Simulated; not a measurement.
# The chlorine atom (doublet): wave-function methods side by side, aug-cc-pVTZ, part 2 of 2

Gaussian basis; aug-cc-pVTZ, core rule «outside noble gas», up to 5 orbitals frozen. Earlier steps stand in the parts before.

## (11) CASSCF and NEVPT4(SD), 7 electrons in 4 orbitals

in.yaml reads:

```yaml
crystal:
  periodic: [false, false, false]
  atoms:
    - {symbol: Cl, position_ang: [0.000000, 0.000000, 0.000000]}
basis:
  gaussian: {orbitals: aug-cc-pVTZ}
magnetization: {spin_polarized: false, initial_magnetization: 1}
correlation: {method: fic_nevpt4_sd, electrons: outside_noble_gas, active_space: {window: {electrons: 7, orbitals: 4}, shells: [{species: Cl, l: s, shell: 3}, {species: Cl, l: p, shell: 3}]}}
```

Run with:

```sh
$ dft run in.yaml --threads 1 --pin off --events-out ev --progress --plain --max-ram 2393MiB
```

The log of the run:

```text
Functional definition: HF
  name "HF"
  cite "Fock, Z. Phys. 61, 126 (1930) doi:10.1007/BF01340294"
  parent pbe
  exchange = exact_x
  correlation = 0
437 factors; integrals over basis functions are off by at most 3.9e-8 eV
mean field evaluation 1: about -12503.0080 eV, gradient 4.7e0 eV
mean field evaluation 2: about -12503.0080 eV, gradient 4.7e0 eV
mean field evaluation 4: about -12503.0924 eV, gradient 2.3e-1 eV
mean field evaluation 8: about -12503.0932 eV, gradient 3.2e-7 eV
mean field evaluation 16: about -12503.0932 eV, gradient 1.9e-4 eV
mean field evaluation 32: about -12503.0932 eV, gradient 2.0e-3 eV
mean field -12503.09315501 eV, -459.4801985459 hartree, gradient 2.8e-6 eV, S^2 0.750000; 3 other end points of the search recorded, 0 dependent functions left out
reference -12503.09315501 eV, -459.4801985459 hartree; 9, 8 occupied and 41, 42 virtual orbitals, 437 factors
state -12503.09315501 eV, -459.4801985459 hartree
state -12503.09315501 eV, -459.4801985459 hartree; corrected -12508.28653369 eV, -459.6710516918 hartree
Total energy: -12508.28653369 eV, -459.6710516918 hartree
Checks for a lower state left out: starts, orbital_swaps
```

Run time: 0.66 s. Hardware: 1 thread of Arm Neoverse V1, shared host.

From the report: 1 determinant; active occupations 2.00, 2.00, 2.00, 1.00.

## (12) CASSCF and NEVPT2, 7 electrons in 4 orbitals

in.yaml reads:

```yaml
crystal:
  periodic: [false, false, false]
  atoms:
    - {symbol: Cl, position_ang: [0.000000, 0.000000, 0.000000]}
basis:
  gaussian: {orbitals: aug-cc-pVTZ}
magnetization: {spin_polarized: false, initial_magnetization: 1}
correlation: {method: sc_nevpt2, electrons: outside_noble_gas, active_space: {window: {electrons: 7, orbitals: 4}, shells: [{species: Cl, l: s, shell: 3}, {species: Cl, l: p, shell: 3}]}}
```

Same command.

The log of the run:

```text
Functional definition: HF
  name "HF"
  cite "Fock, Z. Phys. 61, 126 (1930) doi:10.1007/BF01340294"
  parent pbe
  exchange = exact_x
  correlation = 0
437 factors; integrals over basis functions are off by at most 3.9e-8 eV
mean field evaluation 1: about -12503.0080 eV, gradient 4.7e0 eV
mean field evaluation 2: about -12503.0080 eV, gradient 4.7e0 eV
mean field evaluation 4: about -12503.0924 eV, gradient 2.3e-1 eV
mean field evaluation 8: about -12503.0932 eV, gradient 3.2e-7 eV
mean field evaluation 16: about -12503.0932 eV, gradient 1.9e-4 eV
mean field evaluation 32: about -12503.0932 eV, gradient 2.0e-3 eV
mean field -12503.09315501 eV, -459.4801985459 hartree, gradient 2.8e-6 eV, S^2 0.750000; 3 other end points of the search recorded, 0 dependent functions left out
reference -12503.09315501 eV, -459.4801985459 hartree; 9, 8 occupied and 41, 42 virtual orbitals, 437 factors
state -12503.09315501 eV, -459.4801985459 hartree
state -12503.09315501 eV, -459.4801985459 hartree; corrected -12507.12340407 eV, -459.6283074668 hartree
Total energy: -12507.12340407 eV, -459.6283074668 hartree
Checks for a lower state left out: starts, orbital_swaps
```

It took 0.45 s on 1 thread of Arm Neoverse V1, shared host.

From the report: 1 determinant; active occupations 2.00, 2.00, 2.00, 1.00.

## (13) Natural occupations

Natural occupations of the CASSCF valence state about the gap (report; correlated orbitals 1 to 4): 2.000, 2.000, 2.000, 1.000. The count of effectively unpaired electrons, Σ n²(2 − n)², is 1.00; a single determinant of this spin has 1.

## (14) All levels against the top one

The yardstick is UCCSDT(Q), where the cluster series has nearly closed. Rows without a time come out of other runs: HF, MP2 and CCSD of CCSD(T), CCSDT of CCSDT(Q), CASSCF and MRCISD of the multireference runs.

Differences are taken before rounding.

```
                   method  energy from the lowest RHF (kcal/mol)  from UCCSDT(Q) (kcal/mol)    time
                      RHF                                   0.00                    +123.56        
                      UHF                                  -3.62                    +119.94        
                     RMP2                                -105.53                     +18.02        
                     UMP2                                -104.88                     +18.68        
                     CISD                                -114.63                      +8.93   1.7 s
                    RCCSD                                -119.02                      +4.54        
                    UCCSD                                -119.13                      +4.42        
                 RCCSD(T)                                -122.99                      +0.56   1.1 s
                 UCCSD(T)                                -123.00                      +0.56  0.99 s
                  BCCD(T)                                -122.99                      +0.57   1.3 s
                   RCCSDT                                -123.41                      +0.14        
                   UCCSDT                                -123.44                      +0.12        
                RCCSDT(Q)                                -123.54                      +0.02    23 s
                UCCSDT(Q)                                -123.56                          0    20 s
           CASSCF valence                                   0.00                    +123.56        
           NEVPT2 valence                                 -92.94                     +30.62  0.45 s
       NEVPT4(SD) valence                                -119.76                      +3.80  0.66 s
           MRCISD valence                                -114.22                      +9.33        
         MRCISD+Q valence                                -122.31                      +1.25  0.72 s
MRCISD+Q(relaxed) valence                                -122.31                      +1.25  0.75 s
```

Among the levels timed on like hardware and quicker than the yardstick, those that no quicker one beats, quickest first: NEVPT2 valence (0.45 s, +30.62 kcal/mol); NEVPT4(SD) valence (0.66 s, +3.80 kcal/mol); MRCISD+Q valence (0.72 s, +1.25 kcal/mol); UCCSD(T) (0.99 s, +0.56 kcal/mol). Runs this short are mostly start-up, so their order is noise.

## (15) Results

The summary covers parts 1 to 2.

| quantity | value |
| --- | --- |
| UCCSDT(Q) below the RHF energy | -5.3580 eV |
| RMP2 from UCCSDT(Q) | +18.02 kcal/mol |
| UMP2 from UCCSDT(Q) | +18.68 kcal/mol |
| RCCSD from UCCSDT(Q) | +4.54 kcal/mol |
| RCCSD(T) from UCCSDT(Q) | +0.56 kcal/mol |
| UCCSD(T) from UCCSDT(Q) | +0.56 kcal/mol |
| RCCSDT(Q) from UCCSDT(Q) | +0.02 kcal/mol |
| NEVPT2 valence from UCCSDT(Q) | +30.62 kcal/mol |
| NEVPT4(SD) valence from UCCSDT(Q) | +3.80 kcal/mol |
| MRCISD+Q valence from UCCSDT(Q) | +1.25 kcal/mol |
| levels within 1 kcal/mol (43 meV) | RCCSD(T), UCCSD(T), BCCD(T), RCCSDT, UCCSDT, RCCSDT(Q) |
| T1 diagnostic | 0.014 |
| effectively unpaired electrons | 1.00 |

In words: RCCSD(T) lands +0.56 kcal/mol from the yardstick (0.5 % of the correlation energy). One determinant dominates. Of the multireference levels listed MRCISD+Q valence comes nearest in total energy (+1.25 kcal/mol), which doesn't show that its space is the better one. These misses are within one basis, not against nature; the frozen cores of restricted and unrestricted runs differ, which can shift their rows.
